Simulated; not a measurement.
# BSi (doublet): one geometry, many settings at distance Si1–B2 = 3.613 Å, part 2 of 2

Gaussian basis; the settings change from run to run. The steps go on from the part before.

### Step 6. CCSD on UHF/cc-pVTZ

File in.yaml:

```yaml
crystal:
  periodic: [false, false, false]
  atoms:
    - {symbol: Si, position_ang: [0.000000, 0.000000, 0.000000]}
    - {symbol: B, position_ang: [0.000000, 0.000000, 3.613000]}
basis:
  gaussian: {orbitals: cc-pVTZ}
magnetization: {spin_polarized: true, initial_magnetization: 1}
correlation: {method: ccsd, electrons: outside_noble_gas, diis_vectors: 4}
```

Command:

```
$ dft run in.yaml --threads 1 --pin off --events-out ev --progress --plain --max-ram 2393MiB
```

The program printed:

```text
Functional definition: HF
  name "HF"
  cite "Fock, Z. Phys. 61, 126 (1930) doi:10.1007/BF01340294"
  parent pbe
  exchange = exact_x
  correlation = 0
379 factors; integrals over basis functions are off by at most 1.2e-3 eV
mean field evaluation 1: about -8524.7718 eV, gradient 7.2e0 eV
mean field evaluation 2: about -8524.7713 eV, gradient 7.2e0 eV
mean field evaluation 4: about -8525.9876 eV, gradient 2.0e0 eV
mean field evaluation 8: about -8526.0624 eV, gradient 2.4e-1 eV
mean field evaluation 16: about -8527.6928 eV, gradient 3.4e-4 eV
mean field evaluation 32: about -8527.6933 eV, gradient 1.3e-1 eV
mean field evaluation 64: about -8527.6071 eV, gradient 3.6e0 eV
mean field evaluation 96: about -8526.3161 eV, gradient 2.1e0 eV
mean field evaluation 128: about -8527.8070 eV, gradient 2.3e-1 eV
mean field evaluation 160: about -8527.7449 eV, gradient 1.3e-6 eV
mean field evaluation 192: about -8527.7181 eV, gradient 4.1e-1 eV
mean field evaluation 224: about -8527.7657 eV, gradient 3.6e-1 eV
mean field evaluation 256: about -8527.5798 eV, gradient 6.4e-2 eV
mean field evaluation 288: about -8527.7066 eV, gradient 1.3e-5 eV
mean field evaluation 320: about -8527.7445 eV, gradient 1.2e-1 eV
mean field evaluation 352: about -8527.4725 eV, gradient 5.0e-3 eV
mean field evaluation 384: about -8527.6928 eV, gradient 2.8e-2 eV
mean field evaluation 416: about -8527.7066 eV, gradient 6.0e-3 eV
mean field evaluation 448: about -8527.4986 eV, gradient 1.3e-2 eV
mean field evaluation 480: about -8527.7179 eV, gradient 5.2e-2 eV
mean field evaluation 512: about -8527.4274 eV, gradient 3.5e-2 eV
mean field evaluation 544: about -8527.4008 eV, gradient 4.0e-2 eV
mean field evaluation 576: about -8527.4276 eV, gradient 4.9e-4 eV
mean field evaluation 608: about -8525.9428 eV, gradient 4.9e0 eV
mean field evaluation 640: about -8525.7048 eV, gradient 4.3e0 eV
mean field evaluation 672: about -8526.0610 eV, gradient 3.5e-3 eV
mean field evaluation 704: about -8525.5939 eV, gradient 2.0e0 eV
mean field evaluation 736: about -8527.4007 eV, gradient 4.2e-2 eV
mean field evaluation 768: about -8527.7058 eV, gradient 5.4e-2 eV
mean field evaluation 800: about -8527.7382 eV, gradient 4.3e-1 eV
mean field evaluation 832: about -8527.4210 eV, gradient 4.5e-1 eV
mean field evaluation 864: about -8527.1394 eV, gradient 1.1e-1 eV
mean field evaluation 896: about -8527.7183 eV, gradient 4.7e-3 eV
mean field evaluation 928: about -8527.4189 eV, gradient 9.9e-3 eV
mean field evaluation 960: about -8527.4986 eV, gradient 6.4e-3 eV
mean field evaluation 992: about -8527.4709 eV, gradient 2.2e-3 eV
mean field evaluation 1024: about -8527.4725 eV, gradient 4.5e-4 eV
mean field evaluation 1056: about -8525.9815 eV, gradient 4.0e-4 eV
mean field evaluation 1088: about -8526.0609 eV, gradient 8.1e-3 eV
mean field evaluation 1120: about -8524.2362 eV, gradient 6.5e0 eV
mean field evaluation 1152: about -8527.7409 eV, gradient 1.4e-1 eV
mean field evaluation 1184: about -8527.3397 eV, gradient 2.1e-1 eV
mean field evaluation 1216: about -8527.6246 eV, gradient 2.0e0 eV
mean field evaluation 1248: about -8527.7066 eV, gradient 7.9e-4 eV
mean field evaluation 1280: about -8527.4275 eV, gradient 2.9e-4 eV
mean field evaluation 1312: about -8527.4709 eV, gradient 3.3e-4 eV
mean field evaluation 1344: about -8527.4275 eV, gradient 3.3e-4 eV
mean field evaluation 1376: about -8526.7024 eV, gradient 5.5e0 eV
mean field evaluation 1408: about -8527.4157 eV, gradient 5.0e-1 eV
mean field evaluation 1440: about -8527.1295 eV, gradient 5.6e-1 eV
mean field evaluation 1472: about -8526.1865 eV, gradient 9.8e-1 eV
mean field evaluation 1504: about -8526.2028 eV, gradient 2.7e-4 eV
mean field evaluation 1536: about -8526.0635 eV, gradient 1.1e-1 eV
mean field evaluation 1568: about -8527.8375 eV, gradient 4.8e-4 eV
mean field evaluation 1600: about -8527.7449 eV, gradient 2.8e-3 eV
mean field evaluation 1632: about -8527.4012 eV, gradient 8.8e-3 eV
mean field evaluation 1664: about -8527.4274 eV, gradient 1.9e-2 eV
mean field evaluation 1696: about -8527.4270 eV, gradient 5.5e-2 eV
mean field evaluation 1728: about -8527.4705 eV, gradient 5.2e-2 eV
mean field evaluation 1760: about -8527.7448 eV, gradient 1.6e-2 eV
mean field evaluation 1792: about -8527.1397 eV, gradient 8.8e-4 eV
mean field evaluation 1824: about -8526.2028 eV, gradient 4.3e-3 eV
mean field evaluation 1856: about -8525.9815 eV, gradient 3.4e-3 eV
mean field evaluation 1888: about -8524.1562 eV, gradient 2.8e-3 eV
mean field evaluation 1920: about -8525.9815 eV, gradient 6.3e-3 eV
mean field evaluation 1952: about -8527.6928 eV, gradient 5.7e-4 eV
mean field evaluation 1984: about -8527.6977 eV, gradient 2.6e-1 eV
mean field evaluation 2016: about -8527.7183 eV, gradient 2.3e-4 eV
mean field evaluation 2048: about -8527.7066 eV, gradient 2.1e-2 eV
mean field evaluation 2080: about -8527.4709 eV, gradient 2.7e-2 eV
mean field evaluation 2112: about -8527.7448 eV, gradient 1.0e-2 eV
mean field evaluation 2144: about -8527.4012 eV, gradient 4.1e-3 eV
mean field evaluation 2176: about -8527.4189 eV, gradient 1.5e-2 eV
mean field evaluation 2208: about -8527.4725 eV, gradient 9.0e-4 eV
mean field evaluation 2240: about -8527.4275 eV, gradient 2.3e-3 eV
mean field evaluation 2272: about -8526.2028 eV, gradient 5.7e-4 eV
mean field evaluation 2304: about -8527.4709 eV, gradient 3.1e-3 eV
mean field evaluation 2336: about -8526.1668 eV, gradient 5.7e0 eV
mean field evaluation 2368: about -8527.5457 eV, gradient 3.2e0 eV
mean field evaluation 2400: about -8527.7449 eV, gradient 5.1e-3 eV
mean field evaluation 2432: about -8527.7066 eV, gradient 3.0e-3 eV
mean field evaluation 2464: about -8527.4012 eV, gradient 1.5e-3 eV
mean field evaluation 2496: about -8527.4984 eV, gradient 3.5e-2 eV
mean field evaluation 2528: about -8527.7179 eV, gradient 5.0e-2 eV
mean field evaluation 2560: about -8527.4189 eV, gradient 1.8e-2 eV
mean field evaluation 2592: about -8527.4275 eV, gradient 1.3e-2 eV
mean field evaluation 2624: about -8527.1350 eV, gradient 9.1e-2 eV
mean field -8527.83754794 eV, -313.3922495109 hartree, gradient 1.7e-6 eV, S^2 1.782871; 37 other end points of the search recorded, 0 dependent functions left out
determinant -8527.83754794 eV, -313.3922495109 hartree, with singles and doubles -8531.76563173 eV, -313.5366039275 hartree
determinant -8527.74485152 eV, -313.3888429804 hartree, with singles and doubles -8531.67571905 eV, -313.5332996977 hartree
determinant -8527.71831023 eV, -313.3878676060 hartree, with singles and doubles -8531.65223389 eV, -313.5324366338 hartree
determinant -8527.70662277 eV, -313.3874380995 hartree, with singles and doubles -8531.62939845 eV, -313.5315974470 hartree
determinant -8527.69282503 eV, -313.3869310421 hartree, with singles and doubles -8531.70010176 eV, -313.5341957457 hartree
determinant -8527.57981269 eV, -313.3827779153 hartree, with singles and doubles -8531.47184512 eV, -313.5258074689 hartree
determinant -8527.49861739 eV, -313.3797940429 hartree, with singles and doubles -8531.39417526 eV, -313.5229531541 hartree
determinant -8527.47253534 eV, -313.3788355454 hartree, with singles and doubles -8531.36301056 eV, -313.5218078724 hartree
determinant -8527.47092623 eV, -313.3787764117 hartree, with singles and doubles -8531.34764943 eV, -313.5212433615 hartree
determinant -8527.42762538 eV, -313.3771851345 hartree, with singles and doubles -8531.41107989 eV, -313.5235743877 hartree
determinant -8527.42748515 eV, -313.3771799815 hartree, with singles and doubles -8531.29772686 eV, -313.5194087410 hartree
determinant -8527.41891302 eV, -313.3768649615 hartree, with singles and doubles -8531.29521100 eV, -313.5193162846 hartree
determinant -8527.40124512 eV, -313.3762156779 hartree, with singles and doubles -8531.27186584 eV, -313.5184583657 hartree
determinant -8527.13967812 eV, -313.3666032681 hartree, with singles and doubles -8531.05463437 eV, -313.5104752565 hartree
determinant -8526.20279356 eV, -313.3321733957 hartree, with singles and doubles -8530.80833115 eV, -313.5014237800 hartree
determinant -8526.14691388 eV, -313.3301198551 hartree, with singles and doubles -8530.78199586 eV, -313.5004559761 hartree
determinant -8526.06096302 eV, -313.3269612193 hartree, with singles and doubles -8530.68147187 eV, -313.4967617878 hartree
determinant -8525.98149050 eV, -313.3240406581 hartree, with singles and doubles -8530.61653736 eV, -313.4943754885 hartree
determinant -8525.67891532 eV, -313.3129212253 hartree, with singles and doubles -8530.43388934 eV, -313.4876632974 hartree
determinant -8527.83754794 eV, -313.3922495109 hartree, with singles and doubles -8531.66910839 eV, -313.5330567602 hartree
determinant -8527.74485152 eV, -313.3888429804 hartree, with singles and doubles -8531.57866154 eV, -313.5297329000 hartree
determinant -8527.71831023 eV, -313.3878676060 hartree, with singles and doubles -8531.55388710 eV, -313.5288224559 hartree
determinant -8527.70662277 eV, -313.3874380995 hartree, with singles and doubles -8531.52939676 eV, -313.5279224524 hartree
determinant -8527.69282503 eV, -313.3869310421 hartree, with singles and doubles -8531.61300288 eV, -313.5309949209 hartree
determinant -8527.57981269 eV, -313.3827779153 hartree, with singles and doubles -8531.39405265 eV, -313.5229486483 hartree
determinant -8527.49861739 eV, -313.3797940429 hartree, with singles and doubles -8531.31068412 eV, -313.5198849112 hartree
determinant -8527.47253534 eV, -313.3788355454 hartree, with singles and doubles -8531.28170686 eV, -313.5188200167 hartree
determinant -8527.47092623 eV, -313.3787764117 hartree, with singles and doubles -8531.27430029 eV, -313.5185478301 hartree
determinant -8527.42762538 eV, -313.3771851345 hartree, with singles and doubles -8531.33997254 eV, -313.5209612407 hartree
determinant -8527.42748515 eV, -313.3771799815 hartree, with singles and doubles -8531.22302031 eV, -313.5166633257 hartree
determinant -8527.41891302 eV, -313.3768649615 hartree, with singles and doubles -8531.21672431 eV, -313.5164319521 hartree
determinant -8527.40124512 eV, -313.3762156779 hartree, with singles and doubles -8531.19379669 eV, -313.5155893774 hartree
determinant -8526.06073839 eV, -313.3269529642 hartree, with singles and doubles -8531.48426976 eV, -313.5262640660 hartree
6 core orbitals not correlated: weight in the atoms' cores, before any rotation towards them, 1.000 or more for the frozen orbitals, at most 0.000 for the correlated occupied ones
reference -8527.83754794 eV, -313.3922495109 hartree; 4, 3 occupied and 54, 55 virtual orbitals, 379 factors
second order -2.77535698 eV of doubles, -0.00000000 eV of singles
cycle   1  -3.83156160 eV  change   -1.2e-6 eV  update   4.4e-6
Total energy: -8531.66910954 eV, -313.5330568027 hartree
```

Wall time 28 s (1 thread of AMD EPYC 7B13, shared host).

From the report: ⟨S²⟩ of the determinant 1.783 (pure doublet: 0.75); correlation -3.8316 eV; T1 0.019; largest double amplitude 0.11. The determinant is far from a pure spin state, so its energy mixes those of several spin states (harmless only where they are near-degenerate, as at dissociation).

### Step 7. CCSD(T) on ROHF/cc-pVTZ

File in.yaml:

```yaml
crystal:
  periodic: [false, false, false]
  atoms:
    - {symbol: Si, position_ang: [0.000000, 0.000000, 0.000000]}
    - {symbol: B, position_ang: [0.000000, 0.000000, 3.613000]}
basis:
  gaussian: {orbitals: cc-pVTZ}
magnetization: {spin_polarized: false, initial_magnetization: 1}
correlation: {method: ccsd_t, electrons: valence}
accuracy: high
output: {forces: true}
```

The command is unchanged.

The program printed:

```text
Functional definition: HF
  name "HF"
  cite "Fock, Z. Phys. 61, 126 (1930) doi:10.1007/BF01340294"
  parent pbe
  exchange = exact_x
  correlation = 0
823 factors; integrals over basis functions are off by at most 3.5e-9 eV
mean field evaluation 1: about -8524.7795 eV, gradient 9.1e0 eV
mean field evaluation 2: about -8524.7796 eV, gradient 9.1e0 eV
mean field evaluation 4: about -8525.5153 eV, gradient 4.1e0 eV
mean field evaluation 8: about -8525.9383 eV, gradient 2.7e-1 eV
mean field evaluation 16: about -8524.0097 eV, gradient 1.2e1 eV
mean field evaluation 32: about -8526.0408 eV, gradient 2.5e-8 eV
mean field evaluation 64: about -8525.9385 eV, gradient 1.7e-1 eV
mean field evaluation 96: about -8525.9526 eV, gradient 4.1e-3 eV
mean field evaluation 128: about -8526.0967 eV, gradient 2.3e-1 eV
mean field evaluation 160: about -8525.9654 eV, gradient 1.6e-1 eV
mean field evaluation 192: about -8525.9317 eV, gradient 3.6e-1 eV
mean field evaluation 224: about -8526.0227 eV, gradient 8.8e-1 eV
mean field evaluation 256: about -8526.0967 eV, gradient 2.3e-1 eV
mean field evaluation 288: about -8526.0795 eV, gradient 1.0e0 eV
mean field evaluation 320: about -8526.0404 eV, gradient 2.0e-1 eV
mean field evaluation 352: about -8526.0842 eV, gradient 6.4e-1 eV
mean field evaluation 384: about -8523.2225 eV, gradient 2.6e-3 eV
mean field evaluation 416: about -8525.9515 eV, gradient 6.1e-1 eV
mean field evaluation 448: about -8526.0258 eV, gradient 9.1e-1 eV
mean field evaluation 480: about -8524.6523 eV, gradient 2.2e-2 eV
mean field evaluation 512: about -8525.9390 eV, gradient 1.2e-2 eV
mean field evaluation 544: about -8523.4023 eV, gradient 7.4e-1 eV
mean field evaluation 576: about -8523.6176 eV, gradient 1.8e0 eV
mean field evaluation 608: about -8523.4289 eV, gradient 7.2e-1 eV
mean field evaluation 640: about -8523.4157 eV, gradient 5.9e-1 eV
mean field evaluation 672: about -8521.5399 eV, gradient 2.3e1 eV
mean field evaluation 704: about -8525.9517 eV, gradient 1.7e-1 eV
mean field evaluation 736: about -8525.8844 eV, gradient 3.1e0 eV
mean field evaluation 768: about -8526.0976 eV, gradient 2.1e-2 eV
mean field evaluation 800: about -8522.5011 eV, gradient 2.9e0 eV
mean field evaluation 832: about -8526.0408 eV, gradient 6.1e-4 eV
mean field evaluation 864: about -8525.9390 eV, gradient 2.3e-3 eV
mean field evaluation 896: about -8525.8676 eV, gradient 3.4e-1 eV
mean field evaluation 928: about -8521.7026 eV, gradient 7.5e0 eV
mean field evaluation 960: about -8521.8802 eV, gradient 6.8e-1 eV
mean field evaluation 992: about -8506.2601 eV, gradient 2.6e1 eV
mean field evaluation 1024: about -8521.7922 eV, gradient 1.4e-2 eV
mean field evaluation 1056: about -8523.4912 eV, gradient 8.8e-1 eV
mean field evaluation 1088: about -8523.4134 eV, gradient 1.6e0 eV
mean field evaluation 1120: about -8522.6706 eV, gradient 5.2e0 eV
mean field evaluation 1152: about -8523.4289 eV, gradient 1.3e1 eV
mean field evaluation 1184: about -8523.4916 eV, gradient 9.8e0 eV
mean field evaluation 1216: about -8526.0969 eV, gradient 1.2e-1 eV
mean field evaluation 1248: about -8525.9298 eV, gradient 5.9e-1 eV
mean field evaluation 1280: about -8525.5634 eV, gradient 2.4e-1 eV
mean field evaluation 1312: about -8521.6491 eV, gradient 1.7e0 eV
mean field evaluation 1344: about -8525.8754 eV, gradient 2.0e0 eV
mean field evaluation 1376: about -8521.7922 eV, gradient 4.4e-2 eV
mean field evaluation 1408: about -8525.9422 eV, gradient 4.8e-1 eV
mean field evaluation 1440: about -8525.8695 eV, gradient 7.4e-4 eV
mean field evaluation 1472: about -8524.5412 eV, gradient 2.8e-3 eV
mean field evaluation 1504: about -8526.0967 eV, gradient 1.8e-1 eV
mean field evaluation 1536: about -8525.8639 eV, gradient 4.7e-1 eV
mean field evaluation 1568: about -8521.6822 eV, gradient 7.0e-1 eV
mean field evaluation 1600: about -8523.0474 eV, gradient 4.3e0 eV
mean field evaluation 1632: about -8525.9390 eV, gradient 1.1e-3 eV
mean field evaluation 1664: about -8525.9417 eV, gradient 5.3e-1 eV
mean field evaluation 1696: about -8526.0376 eV, gradient 4.9e-1 eV
mean field evaluation 1728: about -8521.6911 eV, gradient 6.8e-3 eV
mean field evaluation 1760: about -8521.8857 eV, gradient 1.0e0 eV
mean field evaluation 1792: about -8525.9390 eV, gradient 7.6e-8 eV
mean field -8526.09757433 eV, -313.3283066603 hartree, gradient 1.4e-8 eV, S^2 0.750000; 25 other end points of the search recorded, 0 dependent functions left out
mean field evaluation 1824: about -8527.7079 eV, gradient 3.6e-1 eV
mean field evaluation 1856: about -8527.7183 eV, gradient 1.0e-2 eV
mean field evaluation 1888: about -8525.5608 eV, gradient 5.9e0 eV
mean field evaluation 1920: about -8527.8007 eV, gradient 2.7e-1 eV
mean field evaluation 1952: about -8527.7447 eV, gradient 2.3e-2 eV
mean field evaluation 1984: about -8526.0607 eV, gradient 2.4e-1 eV
mean field evaluation 2016: about -8527.8075 eV, gradient 2.4e-1 eV
mean field evaluation 2048: about -8527.8231 eV, gradient 9.5e-1 eV
mean field evaluation 2080: about -8527.7449 eV, gradient 2.0e-3 eV
mean field evaluation 2112: about -8527.7449 eV, gradient 1.5e-2 eV
mean field evaluation 2144: about -8527.6928 eV, gradient 1.5e-8 eV
mean field evaluation 2176: about -8527.7073 eV, gradient 6.8e-2 eV
mean field evaluation 2208: about -8527.7183 eV, gradient 4.5e-8 eV
mean field evaluation 2240: about -8527.7046 eV, gradient 4.5e-2 eV
mean field evaluation 2272: about -8527.8819 eV, gradient 2.4e-3 eV
mean field evaluation 2304: about -8525.9390 eV, gradient 5.2e-2 eV
mean field evaluation 2336: about -8524.6524 eV, gradient 7.3e-4 eV
mean field evaluation 2368: about -8524.5412 eV, gradient 1.2e-6 eV
determinant -8526.09757433 eV, -313.3283066603 hartree, with singles and doubles -8530.80412567 eV, -313.5012692316 hartree
determinant -8526.04075515 eV, -313.3262185937 hartree, with singles and doubles -8530.77190607 eV, -313.5000851832 hartree
determinant -8525.95256385 eV, -313.3229776231 hartree, with singles and doubles -8530.68875698 eV, -313.4970295107 hartree
determinant -8525.93901180 eV, -313.3224795945 hartree, with singles and doubles -8531.50121039 eV, -313.5268866226 hartree
determinant -8525.86953857 eV, -313.3199265006 hartree, with singles and doubles -8530.51553531 eV, -313.4906637315 hartree
determinant -8525.56423630 eV, -313.3087068490 hartree, with singles and doubles -8530.33868842 eV, -313.4841647284 hartree
determinant -8524.65236218 eV, -313.2751960933 hartree, with singles and doubles -8530.74229305 eV, -313.4989969246 hartree
determinant -8524.64563129 eV, -313.2749487375 hartree, with singles and doubles -8530.49182052 eV, -313.4897922292 hartree
determinant -8524.54124320 eV, -313.2711125460 hartree, with singles and doubles -8530.47618118 eV, -313.4892174939 hartree
determinant -8523.22245544 eV, -313.2226479896 hartree, with singles and doubles -8529.84984163 eV, -313.4661999400 hartree
determinant -8526.09757433 eV, -313.3283066603 hartree, with singles and doubles -8530.70602034 eV, -313.4976639271 hartree
determinant -8526.04075515 eV, -313.3262185937 hartree, with singles and doubles -8530.67348867 eV, -313.4964684104 hartree
determinant -8525.95256385 eV, -313.3229776231 hartree, with singles and doubles -8530.57597720 eV, -313.4928849301 hartree
determinant -8525.93901180 eV, -313.3224795945 hartree, with singles and doubles -8531.37349707 eV, -313.5221932446 hartree
determinant -8525.93901180 eV, -313.3224795945 hartree, with singles and doubles -8531.45503527 eV, -313.5251897181 hartree
unrestricted determinant -8527.83755300 eV, -313.3922496969 hartree, S^2 1.7829
6 core orbitals not correlated: weight in the atoms' cores, before any rotation towards them, 1.000 or more for the frozen orbitals, at most 0.000 for the correlated occupied ones
reference -8525.93901180 eV, -313.3224795945 hartree; 4, 3 occupied and 54, 55 virtual orbitals, 823 factors
second order -3.94407854 eV of doubles, -0.07342997 eV of singles
cycle   1  -5.51602480 eV  change   -1.3e-6 eV  update   3.2e-6
cycle   2  -5.51602550 eV  change   -7.0e-7 eV  update   2.3e-6
cycle   3  -5.51602609 eV  change   -5.9e-7 eV  update   1.4e-6
cycle   4  -5.51602567 eV  change    4.2e-7 eV  update   8.7e-7
cycle   5  -5.51602550 eV  change    1.7e-7 eV  update   4.8e-7
cycle   6  -5.51602599 eV  change   -4.8e-7 eV  update   2.9e-7
cycle   7  -5.51602471 eV  change    1.3e-6 eV  update   3.8e-7
cycle   8  -5.51602453 eV  change    1.7e-7 eV  update   1.7e-7
cycle   9  -5.51602421 eV  change    3.2e-7 eV  update   1.3e-7
cycle  10  -5.51602407 eV  change    1.4e-7 eV  update   9.7e-8
cycle  11  -5.51602396 eV  change    1.1e-7 eV  update   8.2e-8
cycle  12  -5.51602387 eV  change    9.8e-8 eV  update   6.5e-8
cycle  13  -5.51602375 eV  change    1.2e-7 eV  update   4.8e-8
cycle  14  -5.51602367 eV  change    8.1e-8 eV  update   3.3e-8
cycle  15  -5.51602360 eV  change    6.6e-8 eV  update   2.1e-8
cycle  16  -5.51602356 eV  change    3.9e-8 eV  update   1.3e-8
cycle  17  -5.51602355 eV  change    1.4e-8 eV  update   7.7e-9
cycle  18  -5.51602354 eV  change    9.2e-9 eV  update   5.2e-9
cycle  19  -5.51602354 eV  change    4.5e-9 eV  update   2.8e-9
cycle  20  -5.51602354 eV  change   -1.7e-9 eV  update   1.4e-9
cycle  21  -5.51602354 eV  change   -1.8e-9 eV  update  7.7e-10
cycle  22  -5.51602354 eV  change  -4.1e-10 eV  update  3.9e-10
perturbative correction -0.35937989 eV, -0.0132069673 hartree
WARN: these amplitudes may be one of several solutions (largest doubles amplitude 0.32, level shift 1.16 eV)
the calculation of the forces begins
Total energy: -8531.81441522 eV, -313.5383966880 hartree
Atom 0 at     0.000000     0.000000     0.000000 Å, force     0.000000     0.000000     0.438416 eV/Å
Atom 1 at     0.000000     0.000000     3.613000 Å, force    -0.000000    -0.000000    -0.438416 eV/Å
Dipole moment:     0.000000     0.000000     0.044214 e Å
```

Run time: 42 s. Hardware: 1 thread of AMD EPYC 7B13, shared host; peak memory 0.42 GiB.

From the report: correlation -5.8754 eV; T1 0.123; largest double amplitude 0.32. The report flags that the cluster equations may have other roots.

### Step 8. The runs in one table

 † marks a result that the program doubts.

```csv
level,correlated,functions,energy (eV),time
MP2 on UHF/def2-SVPD,outside noble gas,44,-8526.5553,2.7 s
"CASCI(5,3)/6-31G",,22,-8525.2029,0.66 s
BCCD on ROHF/def2-mTZVP †,all,41,-8531.9183,19 s
HF/aug-cc-pVDZ,,50,-8525.9259,1.8 s
CCSD on UHF/cc-pVTZ,outside noble gas,64,-8531.6691,28 s
CCSD(T) on ROHF/cc-pVTZ †,valence,64,-8531.8144,42 s
```

### Step 9. Summary of results

What follows sums up all 2 parts.

| quantity | value |
| --- | --- |
| runs | 6 |
| quickest | CASCI(5,3)/6-31G, 0.66 s |
| slowest | CCSD(T) on ROHF/cc-pVTZ †, 42 s |

What this shows: Total energies in different bases, with other cores or another treatment of relativity can't be set against each other. CCSD(T) on ROHF/cc-pVTZ † took 63 times as long as CASCI(5,3)/6-31G; the jobs differ in more than the method.
